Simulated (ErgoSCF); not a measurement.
# HOF (hypofluorous acid) at HF/3-21G

Aim: the energy change on altering one bond length of HOF (hypofluorous acid) at HF/3-21G, from 2 runs. 

The results are computed with ErgoSCF 3.8.

4 further runs of the same task are left out: 3 that didn't finish, 1 set aside as unsound or not needed. Runs told in other sessions of the task aren't counted.

**Measured values to compare with.**

NIST CCCBDB; in doubt, as an older value, an estimate or one at odds with other calculations quotes, for the gas: dipole moment 2.23 D.

The results are compared with them further down.

**1. The system as given**

The species is HOF (3 atoms), meant as a singlet with charge 0. As SMILES, `OF`. The coordinates come from a PBE0-D4/def2-TZVP relaxation.

Bond lengths: O1–F2 1.406 Å, O1–H3 0.969 Å. Angles: F2–O1–H3 99.1°.

**2. A single-point energy at HF/3-21G**

Contents of run.inp:

```
# HF on FHO
set_nthreads("env")
molecule_inline
O    0.81369717  -0.39748499   0.40880445
F   -0.41934912   1.91735392  -0.02074919
H   -0.39436694  -1.51986893  -0.38805526
EOF
tmpdir = "."
scf.max_number_of_iterations = 120
scf.output_mulliken_pop = 1
basis = "3-21G"
scf.use_diagonalization = 1
run "HF"
```

The basis set 3-21G is read from a file made from the Basis Set Exchange's data (not shown).

Launch:

```bash
$ ergo run.inp
```

The program printed, cut to the lines that bear on the results:

```text
[...]
INSC SCF_general constructor, number of basis functions: 20
[...]
INSC Energy   1 =       -117.76830671283
[...]
INDE E_LUMO =          0.21542474245
[...]
INSC Energy  13 =       -173.79967188329  ( diff     -0.000000000000824 )
[...]
RESC CONVERGED after  13 iterations.
RESC FINAL ENERGY:       -173.79967188329
[...]
INSC SCF: dipole_moment_x [atomic units] =      -0.44262676
INSC SCF: dipole_moment_y [atomic units] =      -0.76030719
INSC SCF: dipole_moment_z [atomic units] =      -0.33067866
[...]
```

Wall time 0.86 s (1 thread of Arm Neoverse N1, shared host); peak memory 0.26 GiB.

**3. The distorted shape at the same level**

Contents of run.inp:

```
set_nthreads("env")
molecule_inline Angstrom
O      0.526465    -0.121265     0.279571
F     -0.126035     1.103695     0.052261
H     -0.208690    -0.804280    -0.205350
EOF
spin_polarization = 0
scf.output_mulliken_pop = 1
scf.use_diagonalization = 1
scf.max_number_of_iterations = 120
tmpdir = "."
basis = "3-21G"
run "HF"
```

The basis set 3-21G is read from a file made from the Basis Set Exchange's data (not shown).

Launch:

```bash
$ ergo run.inp
```

The program printed, cut to the lines that bear on the results:

```text
[...]
INSC SCF_general constructor, number of basis functions: 20
[...]
INSC Energy   1 =       -117.51344562723
[...]
INDE E_LUMO =          0.18237135291
[...]
INSC Energy  17 =       -173.78654190757  ( diff     -0.000000000015291 )
[...]
RESC CONVERGED after  17 iterations.
RESC FINAL ENERGY:       -173.78654190757
[...]
INSC SCF: dipole_moment_x [atomic units] =      -0.46199518
INSC SCF: dipole_moment_y [atomic units] =      -0.79582597
INSC SCF: dipole_moment_z [atomic units] =      -0.34539812
[...]
```

It took 0.99 s on 1 thread of Arm Neoverse N1, shared host; peak memory 0.26 GiB.

**4. Results**

Level: HF/3-21G.

| quantity | value |
| --- | --- |
| first shape: total energy | -173.79967 Eh |
| first shape: dipole moment | 2.39 D |
| distorted shape: total energy | -173.78654 Eh |
| distorted shape: dipole moment | 2.50 D |
| energy change with the O1–H3 bond stretched from 0.969 to 1.115 Å | 0.357 eV |

In words: With the O1–H3 bond stretched from 0.969 to 1.115 Å the energy rises by 0.36 eV (8.2 kcal/mol). The first shape isn't relaxed at this level, so the change isn't measured from a minimum. The measured dipole moment is 2.23 D (NIST CCCBDB; in doubt, as an older value, an estimate or one at odds with other calculations); the computed value is 0.16 D (7 %) too high.
